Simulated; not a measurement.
# AlBH2 (triplet): correlated methods under varied settings at scale of all distances = 0.873

Aim: run AlBH2 (triplet) at one geometry under a spread of methods and options, and see what each costs and gives.

The runs use an electronic-structure code, Gaussian basis; the settings change from run to run.

11 further runs of the same task are left out: 9 that didn't finish, 2 set aside as unsound or not needed.

## Step 1: The system

The geometry derives from a PBE0/def2-TZVP stationary point (not a proven minimum). All distances are scaled together.

4 atoms, charge 0, spin multiplicity 3.

Atoms are counted from 1 here; the program's logs count them from 0.

Bond lengths: B1–Al2 1.815 Å, Al2–H3 1.383 Å, Al2–H4 1.383 Å. Angles: B1–Al2–H3 117.0°, B1–Al2–H4 117.0°, H3–Al2–H4 125.9°.

Geometry (Å):

```xyz
4
charge 0, multiplicity 3
B     0.0000    0.0000    1.3541
Al    0.0000    0.0000   -0.4611
H     0.0000   -1.2321   -1.0901
H     0.0000    1.2321   -1.0901
```

## Step 2: BCCD on UHF/6-31G

Input file in.yaml:

```yaml
crystal:
  periodic: [false, false, false]
  atoms:
    - {symbol: B, position_ang: [0.000000, 0.000000, 1.354127]}
    - {symbol: Al, position_ang: [0.000000, 0.000000, -0.461126]}
    - {symbol: H, position_ang: [0.000000, -1.232088, -1.090129]}
    - {symbol: H, position_ang: [0.000000, 1.232088, -1.090129]}
basis:
  gaussian: {orbitals: 6-31G}
magnetization: {spin_polarized: true, initial_magnetization: 2}
hamiltonian: {pseudopotentials: {relativity: scalar}}
correlation: {method: bccd, electrons: outside_noble_gas}
```

On the command line:

```sh
> dft run in.yaml --threads 1 --pin off --events-out ev --progress --plain --max-ram 2393MiB
```

Log, cut to the lines that bear on the results:

```text
Functional definition: HF
  name "HF"
  cite "Fock, Z. Phys. 61, 126 (1930) doi:10.1007/BF01340294"
  parent pbe
[...]
328 factors; integrals over basis functions are off by at most 1.2e-4 eV
[...]
mean field -7290.52248663 eV, -267.9217596898 hartree, gradient 8.7e-6 eV, S^2 2.001630; 9 other end points of the search recorded, 0 dependent functions left out
determinant -7290.52248663 eV, -267.9217596898 hartree, with singles and doubles -7292.68390553 eV, -268.0011903696 hartree
determinant -7289.72446754 eV, -267.8924330293 hartree, with singles and doubles -7291.70493678 eV, -267.9652139317 hartree
determinant -7289.03006666 eV, -267.8669142677 hartree, with singles and doubles -7291.15809641 eV, -267.9451179185 hartree
6 core orbitals not correlated: weight in the atoms' cores, before any rotation towards them, 1.000 or more for the frozen orbitals, at most 0.000 for the correlated occupied ones
reference -7290.52248663 eV, -267.9217596898 hartree; 5, 3 occupied and 15, 17 virtual orbitals, 328 factors
second order -1.49639451 eV of doubles, -0.00000000 eV of singles
cycle   1  -2.16205641 eV  change   -6.4e-4 eV  update   4.6e-3
[...]
cycle   8  -2.16087448 eV  change   -5.1e-6 eV  update   5.6e-6
Total energy: -7292.68336111 eV, -268.0011703623 hartree
Relativity: scalar
```

Wall time 0.69 s (1 thread of Intel Xeon Platinum 8488C, shared host).

From the report: ⟨S²⟩ of the determinant 2.002 (pure triplet: 2.00); correlation -2.1609 eV; largest double amplitude 0.06.

## Step 3: MRCISD+Q(2,6)/STO-3G

Input file in.yaml:

```yaml
crystal:
  periodic: [false, false, false]
  atoms:
    - {symbol: B, position_ang: [0.000000, 0.000000, 1.354127]}
    - {symbol: Al, position_ang: [0.000000, 0.000000, -0.461126]}
    - {symbol: H, position_ang: [0.000000, -1.232088, -1.090129]}
    - {symbol: H, position_ang: [0.000000, 1.232088, -1.090129]}
basis:
  gaussian: {orbitals: STO-3G}
magnetization: {spin_polarized: false, initial_magnetization: 2}
correlation: {method: fic_mrcisd_q, electrons: outside_noble_gas, active_space: {window: {electrons: 2, orbitals: 6}}}
```

The command is unchanged.

Log, cut to the lines that bear on the results:

```text
Functional definition: HF
  name "HF"
  cite "Fock, Z. Phys. 61, 126 (1930) doi:10.1007/BF01340294"
  parent pbe
[...]
181 factors; integrals over basis functions are off by at most 1.4e-4 eV
[...]
mean field -7193.15346434 eV, -264.3435141199 hartree, gradient 3.6e-6 eV, S^2 2.000000; 6 other end points of the search recorded, 0 dependent functions left out
reference -7193.15346434 eV, -264.3435141199 hartree; 11, 9 occupied and 5, 7 virtual orbitals, 181 factors
state -7193.17955667 eV, -264.3444729955 hartree
contracted CI cycle   1: correlation 0.00000000 eV, 0.0000000000 hartree, residual 7.24e0 eV
contracted CI cycle   2: correlation -1.37346039 eV, -0.0504737384 hartree, residual 1.52e0 eV
contracted CI cycle   3: correlation -1.44290206 eV, -0.0530256727 hartree, residual 3.66e-1 eV
contracted CI cycle   4: correlation -1.44762705 eV, -0.0531993129 hartree, residual 1.12e-1 eV
contracted CI cycle   5: correlation -1.44796862 eV, -0.0532118654 hartree, residual 3.03e-2 eV
contracted CI cycle   6: correlation -1.44798955 eV, -0.0532126345 hartree, residual 8.33e-3 eV
contracted CI cycle   7: correlation -1.44799124 eV, -0.0532126967 hartree, residual 1.98e-3 eV
contracted CI cycle   8: correlation -1.44799136 eV, -0.0532127008 hartree, residual 5.56e-4 eV
state -7193.17955667 eV, -264.3444729955 hartree; corrected -7194.69773668 eV, -264.4002650817 hartree
WARN: 2 active orbitals are nearly empty or full. The corrections depend on them more than the energy does, and are more stable in an active space without them
Total energy: -7194.69773668 eV, -264.4002650817 hartree
```

Run time: 0.6 s. Hardware: 1 thread of Intel Xeon Platinum 8488C, shared host.

From the report: 12 determinants; active occupations 1.00, 1.00, 0.00, 0.00, 0.00, 0.00. The report marks this result as in doubt.

## Step 4: MRCISD+Q(4,3)/STO-3G

Changes to in.yaml since step 3:

```diff
@@ -10,2 +10,2 @@
 magnetization: {spin_polarized: false, initial_magnetization: 2}
-correlation: {method: fic_mrcisd_q, electrons: outside_noble_gas, active_space: {window: {electrons: 2, orbitals: 6}}}
+correlation: {method: fic_mrcisd_q, electrons: outside_noble_gas, active_space: {window: {electrons: 4, orbitals: 3}, states: [{multiplicity: 3, weights: [1, 1, 1]}], root: 2}}
```

The command is unchanged.

Log:

```text
Functional definition: HF
  name "HF"
  cite "Fock, Z. Phys. 61, 126 (1930) doi:10.1007/BF01340294"
  parent pbe
  exchange = exact_x
  correlation = 0
268 factors; integrals over basis functions are off by at most 3.1e-8 eV
mean field evaluation 1: about -7191.5214 eV, gradient 1.0e1 eV
mean field evaluation 2: about -7191.5231 eV, gradient 1.0e1 eV
mean field evaluation 4: about -7193.1094 eV, gradient 1.4e0 eV
mean field evaluation 8: about -7193.1536 eV, gradient 5.4e-3 eV
mean field evaluation 16: about -7192.4800 eV, gradient 3.8e-6 eV
mean field evaluation 32: about -7192.4800 eV, gradient 3.8e-6 eV
mean field -7193.15362397 eV, -264.3435199862 hartree, gradient 4.5e-6 eV, S^2 2.000000; 6 other end points of the search recorded, 0 dependent functions left out
reference -7193.15362397 eV, -264.3435199862 hartree; 11, 9 occupied and 5, 7 virtual orbitals, 268 factors
state -7192.95040448 eV, -264.3360518077 hartree
state -7185.30535604 eV, -264.0551014596 hartree
state -7184.90828433 eV, -264.0405093433 hartree
contracted CI cycle   1: correlation 0.00000000 eV, 0.0000000000 hartree, residual 7.74e0 eV
contracted CI cycle   2: correlation -1.56445904 eV, -0.0574928094 hartree, residual 1.67e0 eV
contracted CI cycle   3: correlation -1.65989844 eV, -0.0610001427 hartree, residual 5.51e-1 eV
contracted CI cycle   4: correlation -1.67124081 eV, -0.0614169671 hartree, residual 2.47e-1 eV
contracted CI cycle   5: correlation -1.67296681 eV, -0.0614803962 hartree, residual 9.22e-2 eV
contracted CI cycle   6: correlation -1.67327207 eV, -0.0614916145 hartree, residual 4.00e-2 eV
contracted CI cycle   7: correlation -1.67332417 eV, -0.0614935290 hartree, residual 1.40e-2 eV
contracted CI cycle   8: correlation -1.67332990 eV, -0.0614937395 hartree, residual 3.57e-3 eV
contracted CI cycle   9: correlation -1.67333027 eV, -0.0614937534 hartree, residual 1.00e-3 eV
state -7192.95040448 eV, -264.3360518077 hartree; corrected -7194.71724583 eV, -264.4009820296 hartree
contracted CI cycle   1: correlation 0.00000000 eV, 0.0000000000 hartree, residual 7.51e0 eV
contracted CI cycle   2: correlation -2.04610804 eV, -0.0751930834 hartree, residual 2.33e0 eV
contracted CI cycle   3: correlation -2.31472819 eV, -0.0850646920 hartree, residual 1.15e0 eV
contracted CI cycle   4: correlation -2.36201464 eV, -0.0868024369 hartree, residual 3.87e-1 eV
contracted CI cycle   5: correlation -2.36757702 eV, -0.0870068506 hartree, residual 1.89e-1 eV
contracted CI cycle   6: correlation -2.36949930 eV, -0.0870774933 hartree, residual 1.37e-1 eV
contracted CI cycle   7: correlation -2.37047203 eV, -0.0871132404 hartree, residual 8.61e-2 eV
contracted CI cycle   8: correlation -2.37080366 eV, -0.0871254276 hartree, residual 3.35e-2 eV
contracted CI cycle   9: correlation -2.37084534 eV, -0.0871269592 hartree, residual 1.33e-2 eV
contracted CI cycle  10: correlation -2.37085332 eV, -0.0871272526 hartree, residual 6.62e-3 eV
contracted CI cycle  11: correlation -2.37085507 eV, -0.0871273168 hartree, residual 2.85e-3 eV
contracted CI cycle  12: correlation -2.37085551 eV, -0.0871273328 hartree, residual 1.69e-3 eV
contracted CI cycle  13: correlation -2.37085564 eV, -0.0871273376 hartree, residual 7.84e-4 eV
contracted CI cycle  14: correlation -2.37085566 eV, -0.0871273386 hartree, residual 3.46e-4 eV
contracted CI cycle  15: correlation -2.37085567 eV, -0.0871273387 hartree, residual 1.36e-4 eV
contracted CI cycle  16: correlation -2.37085567 eV, -0.0871273387 hartree, residual 4.41e-5 eV
state -7185.30535604 eV, -264.0551014596 hartree; corrected -7188.18447432 eV, -264.1609071049 hartree
contracted CI cycle   1: correlation 0.00000000 eV, 0.0000000000 hartree, residual 7.32e0 eV
contracted CI cycle   2: correlation -1.99676031 eV, -0.0733795880 hartree, residual 2.46e0 eV
contracted CI cycle   3: correlation -2.32322025 eV, -0.0853767693 hartree, residual 1.56e0 eV
contracted CI cycle   4: correlation -2.44411251 eV, -0.0898194780 hartree, residual 7.83e-1 eV
contracted CI cycle   5: correlation -2.46949254 eV, -0.0907521769 hartree, residual 3.83e-1 eV
contracted CI cycle   6: correlation -2.47668496 eV, -0.0910164935 hartree, residual 2.37e-1 eV
contracted CI cycle   7: correlation -2.47966165 eV, -0.0911258850 hartree, residual 1.49e-1 eV
contracted CI cycle   8: correlation -2.48069912 eV, -0.0911640112 hartree, residual 6.43e-2 eV
contracted CI cycle   9: correlation -2.48091680 eV, -0.0911720107 hartree, residual 3.38e-2 eV
contracted CI cycle  10: correlation -2.48096886 eV, -0.0911739238 hartree, residual 1.50e-2 eV
contracted CI cycle  11: correlation -2.48097811 eV, -0.0911742638 hartree, residual 5.78e-3 eV
contracted CI cycle  12: correlation -2.48097954 eV, -0.0911743166 hartree, residual 2.36e-3 eV
contracted CI cycle  13: correlation -2.48097973 eV, -0.0911743235 hartree, residual 1.14e-3 eV
contracted CI cycle  14: correlation -2.48097979 eV, -0.0911743256 hartree, residual 5.13e-4 eV
contracted CI cycle  15: correlation -2.48097980 eV, -0.0911743260 hartree, residual 1.99e-4 eV
contracted CI cycle  16: correlation -2.48097980 eV, -0.0911743261 hartree, residual 9.99e-5 eV
state -7184.90828433 eV, -264.0405093433 hartree; corrected -7188.38366244 eV, -264.1682271332 hartree
Total energy: -7188.38366244 eV, -264.1682271332 hartree
```

Wall time 0.51 s (1 thread of Intel Xeon Platinum 8488C, shared host).

From the report: 4 determinants; active occupations (of the averaged states) 1.33, 1.33, 1.33.

## Step 5: HF/STO-3G

Input file in.yaml:

```yaml
crystal:
  periodic: [false, false, false]
  atoms:
    - {symbol: B, position_ang: [0.000000, 0.000000, 1.354127]}
    - {symbol: Al, position_ang: [0.000000, 0.000000, -0.461126]}
    - {symbol: H, position_ang: [0.000000, -1.232088, -1.090129]}
    - {symbol: H, position_ang: [0.000000, 1.232088, -1.090129]}
basis:
  gaussian: {orbitals: STO-3G}
magnetization: {spin_polarized: true, initial_magnetization: 2}
hamiltonian: {xc: hf}
scf: {lower_state_search: off}
output: {orbitals: {seedname: orbitals}}
```

Same command.

Log:

```text
Functional definition: HF
  name "HF"
  cite "Fock, Z. Phys. 61, 126 (1930) doi:10.1007/BF01340294"
  parent pbe
  exchange = exact_x
  correlation = 0
these checks for a lower state are left out or cut short: stability, starts, cluster_reference, orbital_swaps, neighbouring_geometries, increment
181 factors; integrals over basis functions are off by at most 1.4e-4 eV
mean field evaluation 1: about -7191.4547 eV, gradient 8.6e0 eV
mean field evaluation 2: about -7191.4598 eV, gradient 8.6e0 eV
mean field evaluation 4: about -7193.0192 eV, gradient 1.9e0 eV
mean field evaluation 8: about -7193.1555 eV, gradient 3.8e-3 eV
mean field -7193.15546641 eV, -264.3435876948 hartree, gradient 2.7e-6 eV, S^2 2.000296; 0 other end points of the search recorded, 0 dependent functions left out
reference -7193.15546641 eV, -264.3435876948 hartree; 11, 9 occupied and 5, 7 virtual orbitals, 181 factors
Total energy: -7193.15546641 eV, -264.3435876948 hartree
Checks for a lower state left out: stability, starts, cluster_reference, orbital_swaps, neighbouring_geometries, increment
```

It took 0.06 s on 1 thread of Intel Xeon Platinum 8488C, shared host.

From the report: ⟨S²⟩ of the determinant 2.000 (pure triplet: 2.00).

## Step 6: BCCD(T) on ROHF/6-31G

Input file in.yaml:

```yaml
crystal:
  periodic: [false, false, false]
  atoms:
    - {symbol: B, position_ang: [0.000000, 0.000000, 1.354127]}
    - {symbol: Al, position_ang: [0.000000, 0.000000, -0.461126]}
    - {symbol: H, position_ang: [0.000000, -1.232088, -1.090129]}
    - {symbol: H, position_ang: [0.000000, 1.232088, -1.090129]}
basis:
  gaussian: {orbitals: 6-31G, fitting: {mean_field: def2-universal-jkfit}, point_charges: [{charge: -0.50, position_ang: [3.417, -0.772, 0.376]}]}
magnetization: {spin_polarized: false, initial_magnetization: 2}
correlation: {method: bccd_t, electrons: all}
accuracy: high
output: {forces: true}
```

Same command.

Log, cut to the lines that bear on the results:

```text
Functional definition: HF
  name "HF"
  cite "Fock, Z. Phys. 61, 126 (1930) doi:10.1007/BF01340294"
  parent pbe
[...]
239 factors; integrals over basis functions are off by at most 5.9e-2 eV
[...]
mean field -7279.68046858 eV, -267.5233228755 hartree, gradient 1.2e-8 eV, S^2 2.000000; 6 other end points of the search recorded, 0 dependent functions left out
[...]
determinant -7279.68046858 eV, -267.5233228755 hartree, with singles and doubles -7281.95444391 eV, -267.6068899279 hartree
determinant -7279.01871290 eV, -267.4990038028 hartree, with singles and doubles -7281.12748713 eV, -267.5764998266 hartree
determinant -7277.92466667 eV, -267.4587983456 hartree, with singles and doubles -7280.43067770 eV, -267.5508925523 hartree
reference -7279.68046858 eV, -267.5233228755 hartree; 11, 9 occupied and 15, 17 virtual orbitals, 239 factors
second order -1.60727826 eV of doubles, -0.00735173 eV of singles
cycle   1  -2.27511441 eV  change   -1.1e-3 eV  update   4.7e-3
[...]
cycle  30  -2.27394888 eV  change   9.6e-10 eV  update   1.3e-9
perturbative correction -0.04950448 eV, -0.0018192561 hartree
[...]
Total energy: -7282.00392193 eV, -267.6087082115 hartree
Atom 0 at     0.000000     0.000000     1.354127 Å, force    -0.116457     0.030470     5.796289 eV/Å
Atom 1 at     0.000000     0.000000    -0.461126 Å, force     0.407157    -0.113013    -1.337265 eV/Å
Atom 2 at     0.000000    -1.232088    -1.090129 Å, force    -0.104270    -4.200940    -2.206467 eV/Å
Atom 3 at     0.000000     1.232088    -1.090129 Å, force    -0.080201     4.250804    -2.198622 eV/Å
Dipole moment:     0.134467    -0.026564     0.015377 e Å
```

Wall time 3.5 s (1 thread of Intel Xeon Platinum 8488C, shared host).

From the report: correlation -2.3235 eV; largest double amplitude 0.06.

## Step 7: CCSDT(Q) on ROHF/6-31G

Input file in.yaml:

```yaml
crystal:
  periodic: [false, false, false]
  atoms:
    - {symbol: B, position_ang: [0.000000, 0.000000, 1.354127]}
    - {symbol: Al, position_ang: [0.000000, 0.000000, -0.461126]}
    - {symbol: H, position_ang: [0.000000, -1.232088, -1.090129]}
    - {symbol: H, position_ang: [0.000000, 1.232088, -1.090129]}
basis:
  gaussian: {orbitals: 6-31G}
magnetization: {spin_polarized: false, initial_magnetization: 2}
correlation: {method: ccsdt_q, electrons: outside_noble_gas, diis_vectors: 1}
output: {forces: true}
```

Launched as before.

Log, cut to the lines that bear on the results:

```text
Functional definition: HF
  name "HF"
  cite "Fock, Z. Phys. 61, 126 (1930) doi:10.1007/BF01340294"
  parent pbe
[...]
571 factors; integrals over basis functions are off by at most 1.7e-7 eV
[...]
mean field -7279.53855811 eV, -267.5181077621 hartree, gradient 2.5e-6 eV, S^2 2.000000; 7 other end points of the search recorded, 0 dependent functions left out
[...]
determinant -7279.53855811 eV, -267.5181077621 hartree, with singles and doubles -7281.70887090 eV, -267.5978652860 hartree
determinant -7278.73391631 eV, -267.4885377214 hartree, with singles and doubles -7280.73021426 eV, -267.5619003180 hartree
determinant -7277.80683294 eV, -267.4544680361 hartree, with singles and doubles -7280.19957029 eV, -267.5423995117 hartree
6 core orbitals not correlated: weight in the atoms' cores, before any rotation towards them, 1.000 or more for the frozen orbitals, at most 0.000 for the correlated occupied ones
reference -7279.53855811 eV, -267.5181077621 hartree; 5, 3 occupied and 15, 17 virtual orbitals, 571 factors
second order -1.49387253 eV of doubles, -0.00683962 eV of singles
cycle   1  -1.90161239 eV  change   -4.0e-1 eV  update   6.5e-2
[...]
cycle  35  -2.23728672 eV  change   -9.0e-8 eV  update   3.7e-7
perturbative correction -0.00166305 eV, -0.0000611161 hartree
[...]
Total energy: -7281.77750788 eV, -267.6003876487 hartree
Atom 0 at     0.000000     0.000000     1.354127 Å, force     0.000000    -0.000000     5.805789 eV/Å
Atom 1 at     0.000000     0.000000    -0.461126 Å, force    -0.000000     0.000000    -1.490706 eV/Å
Atom 2 at     0.000000    -1.232088    -1.090129 Å, force    -0.000000    -4.212319    -2.157542 eV/Å
Atom 3 at     0.000000     1.232088    -1.090129 Å, force     0.000000     4.212319    -2.157542 eV/Å
Dipole moment:    -0.000000     0.000000     0.009794 e Å
```

Wall time 11 s (1 thread of Intel Xeon Platinum 8488C, shared host).

From the report: correlation -2.2389 eV; T1 0.030; largest double amplitude 0.07.

## Step 8: The runs in one table

Where basis and cores are those of an earlier FCI/6-31G run (-7281.7782 eV), and the state is the same kind, the miss against it is given. † marks a result that the program doubts.

| level | correlated | functions | energy (eV) | from FCI (meV) | time |
| --- | --- | --- | --- | --- | --- |
| BCCD on UHF/6-31G (relativity set) | outside noble gas | 26 | -7292.6834 |  | 0.69 s |
| MRCISD+Q(2,6)/STO-3G † | outside noble gas | 16 | -7194.6977 |  | 0.6 s |
| MRCISD+Q(4,3)/STO-3G (excited root 2 of an average) | outside noble gas | 16 | -7188.3837 |  | 0.51 s |
| HF/STO-3G |  | 16 | -7193.1555 |  | 0.06 s |
| BCCD(T) on ROHF/6-31G (beside a point charge) | all | 26 | -7282.0039 |  | 3.5 s |
| CCSDT(Q) on ROHF/6-31G | outside noble gas | 26 | -7281.7775 | 0.7 | 11 s |

## Step 9: Results

| quantity | value |
| --- | --- |
| runs | 6 |
| quickest | HF/STO-3G, 0.06 s |
| slowest | CCSDT(Q) on ROHF/6-31G, 11 s |

In words: Total energies in different bases, with other cores or another treatment of relativity can't be set against each other. CCSDT(Q) on ROHF/6-31G took 183 times as long as HF/STO-3G; the jobs differ in more than the method.
